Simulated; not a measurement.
# NH₂O (doublet): correlated methods under varied settings at a displaced geometry (v2)

What do other methods and options give for NH₂O (doublet) at this geometry, and how long do they take?

Computed with an electronic-structure code, Gaussian basis. Level: the settings change from run to run.

18 further runs of the same task are left out: 9 that didn't finish, 9 set aside as unsound or not needed.

## (1) What is computed

The geometry is a PBE0/def2-TZVP stationary point (not a proven minimum) with its atoms shifted at random (size 0.100 Å).

4 atoms, charge 0, spin multiplicity 2.

Atoms are counted from 1 here; the program's logs count them from 0.

Bond lengths: N1–O2 1.261 Å, N1–H3 0.999 Å, N1–H4 1.093 Å. Angles: O2–N1–H3 119.5°, O2–N1–H4 119.2°, H3–N1–H4 119.7°.

As a file:

| atom | x (Å) | y (Å) | z (Å) |
| --- | --- | --- | --- |
| N1 | 0.0853 | -0.0009 | 0.5918 |
| O2 | -0.0796 | 0.0074 | -0.6585 |
| H3 | -0.0029 | 0.8512 | 1.1052 |
| H4 | 0.0802 | -0.9565 | 1.1234 |

## (2) MP2 on UHF/6-31G

The input, in.yaml:

```yaml
crystal:
  periodic: [false, false, false]
  atoms:
    - {symbol: N, position_ang: [0.085317, -0.000930, 0.591837]}
    - {symbol: O, position_ang: [-0.079557, 0.007444, -0.658519]}
    - {symbol: H, position_ang: [-0.002936, 0.851240, 1.105156]}
    - {symbol: H, position_ang: [0.080172, -0.956470, 1.123370]}
basis:
  gaussian: {orbitals: 6-31G}
magnetization: {spin_polarized: true, initial_magnetization: 1}
correlation: {method: mp2, electrons: all}
scf: {lower_state_search: off}
```

On the command line:

```sh
$ dft run in.yaml --threads 1 --pin off --events-out ev --progress --plain --max-ram 2393MiB
```

The log of the run:

```text
Functional definition: HF
  name "HF"
  cite "Fock, Z. Phys. 61, 126 (1930) doi:10.1007/BF01340294"
  parent pbe
  exchange = exact_x
  correlation = 0
these checks for a lower state are left out or cut short: stability, starts, cluster_reference, orbital_swaps, neighbouring_geometries, increment
276 factors; integrals over basis functions are off by at most 2.6e-4 eV
mean field evaluation 1: about -3544.5479 eV, gradient 1.9e1 eV
mean field evaluation 2: about -3544.5581 eV, gradient 1.9e1 eV
mean field evaluation 4: about -3546.3259 eV, gradient 2.3e0 eV
mean field evaluation 8: about -3546.5186 eV, gradient 1.7e-1 eV
mean field -3546.51841639 eV, -130.3321478858 hartree, gradient 5.9e-6 eV, S^2 0.760525; 0 other end points of the search recorded, 0 dependent functions left out
reference -3546.51841639 eV, -130.3321478858 hartree; 9, 8 occupied and 13, 14 virtual orbitals, 276 factors
second order -5.81937904 eV of doubles, -0.00000000 eV of singles
Total energy: -3552.33779543 eV, -130.5460061210 hartree
Checks for a lower state left out: stability, starts, cluster_reference, orbital_swaps, neighbouring_geometries, increment
```

Wall time 0.15 s (1 thread of Intel Xeon Platinum 8259CL at 2.50GHz, shared host).

From the report: ⟨S²⟩ of the determinant 0.761 (pure doublet: 0.75).

## (3) CCSDT on ROHF/cc-pVDZ

Changes to in.yaml since step 2:

```diff
@@ -8,5 +8,5 @@
 basis:
-  gaussian: {orbitals: 6-31G}
-magnetization: {spin_polarized: true, initial_magnetization: 1}
-correlation: {method: mp2, electrons: all}
+  gaussian: {orbitals: cc-pVDZ}
+magnetization: {spin_polarized: false, initial_magnetization: 1}
+correlation: {method: ccsdt, electrons: outside_noble_gas}
 scf: {lower_state_search: off}
```

Launched as before.

The log of the run, shortened:

```text
Functional definition: HF
  name "HF"
  cite "Fock, Z. Phys. 61, 126 (1930) doi:10.1007/BF01340294"
  parent pbe
[...]
678 factors; integrals over basis functions are off by at most 2.0e-7 eV
[...]
mean field -3548.14097112 eV, -130.3917756723 hartree, gradient 2.0e-6 eV, S^2 0.750000; 0 other end points of the search recorded, 0 dependent functions left out
2 core orbitals not correlated: weight in the atoms' cores, before any rotation towards them, 1.000 or more for the frozen orbitals, at most 0.000 for the correlated occupied ones
reference -3548.14097112 eV, -130.3917756723 hartree; 7, 6 occupied and 29, 30 virtual orbitals, 678 factors
second order -9.19607842 eV of doubles, -0.12608856 eV of singles
cycle   1  -9.48327381 eV  change   -1.6e-1 eV  update   8.0e-2
[...]
cycle  18  -10.07196208 eV  change    1.0e-6 eV  update   1.3e-6
Total energy: -3558.21293320 eV, -130.7619134519 hartree
Checks for a lower state left out: stability, starts, cluster_reference, orbital_swaps, neighbouring_geometries, increment
```

Run time: 35 s. Hardware: 1 thread of Intel Xeon Platinum 8259CL at 2.50GHz, shared host; peak memory 0.33 GiB.

From the report: correlation -10.0720 eV; T1 0.027; largest double amplitude 0.03.

## (4) HF/STO-3G

Changes to in.yaml since step 3:

```diff
@@ -8,5 +8,5 @@
 basis:
-  gaussian: {orbitals: cc-pVDZ}
-magnetization: {spin_polarized: false, initial_magnetization: 1}
-correlation: {method: ccsdt, electrons: outside_noble_gas}
-scf: {lower_state_search: off}
+  gaussian: {orbitals: STO-3G}
+magnetization: {spin_polarized: true, initial_magnetization: 1}
+hamiltonian: {xc: hf}
+output: {orbitals: {seedname: orbitals}}
```

The command is unchanged.

The log of the run:

```text
Functional definition: HF
  name "HF"
  cite "Fock, Z. Phys. 61, 126 (1930) doi:10.1007/BF01340294"
  parent pbe
  exchange = exact_x
  correlation = 0
166 factors; integrals over basis functions are off by at most 1.5e-5 eV
mean field evaluation 1: about -3497.8556 eV, gradient 1.9e1 eV
mean field evaluation 2: about -3497.9613 eV, gradient 1.9e1 eV
mean field evaluation 4: about -3500.8667 eV, gradient 3.0e0 eV
mean field evaluation 8: about -3501.1705 eV, gradient 3.9e-4 eV
mean field evaluation 16: about -3499.2863 eV, gradient 1.7e-1 eV
mean field -3501.16649058 eV, -128.6654953528 hartree, gradient 1.9e-5 eV, S^2 0.752125; 0 other end points of the search recorded, 0 dependent functions left out
reference -3501.16649058 eV, -128.6654953528 hartree; 9, 8 occupied and 3, 4 virtual orbitals, 166 factors
Total energy: -3501.16649058 eV, -128.6654953528 hartree
```

Run time: 0.12 s. Hardware: 1 thread of Intel Xeon Platinum 8259CL at 2.50GHz, shared host.

From the report: ⟨S²⟩ of the determinant 0.752 (pure doublet: 0.75).

## (5) CCSDT(Q) on UHF/6-31G

Changes to in.yaml since step 4:

```diff
@@ -8,5 +8,5 @@
 basis:
-  gaussian: {orbitals: STO-3G}
+  gaussian: {orbitals: 6-31G}
 magnetization: {spin_polarized: true, initial_magnetization: 1}
-hamiltonian: {xc: hf}
-output: {orbitals: {seedname: orbitals}}
+correlation: {method: ccsdt_q, electrons: valence}
+output: {forces: true}
```

Launched as before.

The log of the run, shortened:

```text
Functional definition: HF
  name "HF"
  cite "Fock, Z. Phys. 61, 126 (1930) doi:10.1007/BF01340294"
  parent pbe
[...]
459 factors; integrals over basis functions are off by at most 3.9e-8 eV
[...]
mean field -3546.51843434 eV, -130.3321485456 hartree, gradient 5.9e-6 eV, S^2 0.760525; 1 other end points of the search recorded, 0 dependent functions left out
determinant -3546.51843434 eV, -130.3321485456 hartree, with singles and doubles -3552.75278784 eV, -130.5612568108 hartree
determinant -3544.53890223 eV, -130.2594020821 hartree, with singles and doubles -3550.12209822 eV, -130.4645807502 hartree
2 core orbitals not correlated: weight in the atoms' cores, before any rotation towards them, 1.000 or more for the frozen orbitals, at most 0.000 for the correlated occupied ones
reference -3546.51843434 eV, -130.3321485456 hartree; 7, 6 occupied and 13, 14 virtual orbitals, 459 factors
second order -5.76067478 eV of doubles, -0.00000000 eV of singles
cycle   1  -5.89944055 eV  change   -1.4e-1 eV  update   7.6e-2
[...]
cycle  18  -6.36061882 eV  change    4.5e-7 eV  update   1.0e-6
perturbative correction -0.02391163 eV, -0.0008787363 hartree
[...]
Total energy: -3552.90296480 eV, -130.5667757122 hartree
Atom 0 at     0.085317    -0.000930     0.591837 Å, force     0.448029    -2.901923     4.401856 eV/Å
Atom 1 at    -0.079557     0.007444    -0.658519 Å, force    -0.487918     0.022883    -4.194065 eV/Å
Atom 2 at    -0.002936     0.851240     1.105156 Å, force    -0.018115     0.678190     0.733474 eV/Å
Atom 3 at     0.080172    -0.956470     1.123370 Å, force     0.058005     2.200849    -0.941264 eV/Å
Dipole moment:    -0.002353    -0.006099     0.684545 e Å
```

Run time: 41 s. Hardware: 1 thread of Intel Xeon Platinum 8259CL at 2.50GHz, shared host; peak memory 0.39 GiB.

From the report: ⟨S²⟩ of the determinant 0.761 (pure doublet: 0.75); correlation -6.3845 eV; T1 0.026; largest double amplitude 0.05.

## (6) The runs in one table

Where basis and cores are those of an earlier UCCSDT(Q)/cc-pVDZ run (-3558.2424 eV), and the state is the same kind, the miss against it is given.

```
                level         correlated  functions  energy (eV)  from UCCSDT(Q) (meV)    time
     MP2 on UHF/6-31G                all         22   -3552.3378                        0.15 s
CCSDT on ROHF/cc-pVDZ  outside noble gas         38   -3558.2129                  29.4    35 s
            HF/STO-3G                            12   -3501.1665                        0.12 s
CCSDT(Q) on UHF/6-31G            valence         22   -3552.9030                          41 s
```

## (7) Outcome

```
quantity                        value
    runs                            4
quickest            HF/STO-3G, 0.12 s
 slowest  CCSDT(Q) on UHF/6-31G, 41 s
```

**Reading.** Total energies in different bases, with other cores or another treatment of relativity can't be set against each other. CCSDT(Q) on UHF/6-31G took 338 times as long as HF/STO-3G; the jobs differ in more than the method.
